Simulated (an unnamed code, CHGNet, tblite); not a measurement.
Formation enthalpy of rock-salt LiCl: levels of theory against measurement

Reference value: -2.12 eV/atom (measured, 298 K, no zero-point or thermal correction; as tabulated in Zhang et al. (2018), doi:10.1038/s41524-018-0065-z).

| level (code) | value (eV/atom) | difference (eV/atom) |
|---|---|---|
| GFN2-xTB (tblite) | -2.029 ± 0.02 | +0.091 |
| CHGNet 0.3.0 | -2.117 | +0.003 |
| LDA (unnamed code) | -2.036 | +0.084 |
| PBE (unnamed code) | -1.852 | +0.268 |
| PBEsol (unnamed code) | -1.886 | +0.234 |
| PBE-D4 (unnamed code) | -1.957 | +0.163 |
| rVV10 (unnamed code) | -2.040 | +0.080 |
| r²SCAN (unnamed code) | -2.071 | +0.049 |
| HSE06 (unnamed code) | -1.945 | +0.175 |

Leaving aside CHGNet 0.3.0 (doubt noted below): Of the ranked levels r²SCAN (+0.049 eV/atom) comes nearest. Farthest off among them: PBE (+0.268 eV/atom). Within 0.3 eV/atom: GFN2-xTB, LDA, PBE, PBEsol, PBE-D4, rVV10, r²SCAN, HSE06. All 8 levels lie above the reference.

The measured value isn't corrected to a static lattice, so vibrations enter the comparison.  A ± on a computed value is a rough bar: the spread of its extrapolation, a floor set from checks against published values, or a statistical error. GFN2-xTB: the method was fitted mainly to molecules. GFN2-xTB: the run uses a supercell at the zone centre in place of a k mesh. CHGNet 0.3.0: a reference is a gas molecule, outside the model's training data. CHGNet 0.3.0: the energies of CHGNet 0.3.0 can hold anion corrections fitted to measured formation enthalpies. HSE06: exact exchange on metals is sensitive to the k mesh and can open a false gap. Each level is taken at its own relaxed cell. The unnamed code's density-functional and Hartree–Fock values are scalar-relativistic unless marked +SOC, with PAW data made under PBE.

Machine-learned potentials (CHGNet 0.3.0) are trained on DFT data: a solid inside that data is no test of them.

Differences are worked out from the printed values.

The unnamed code is a quantum-chemistry and plane-wave program.
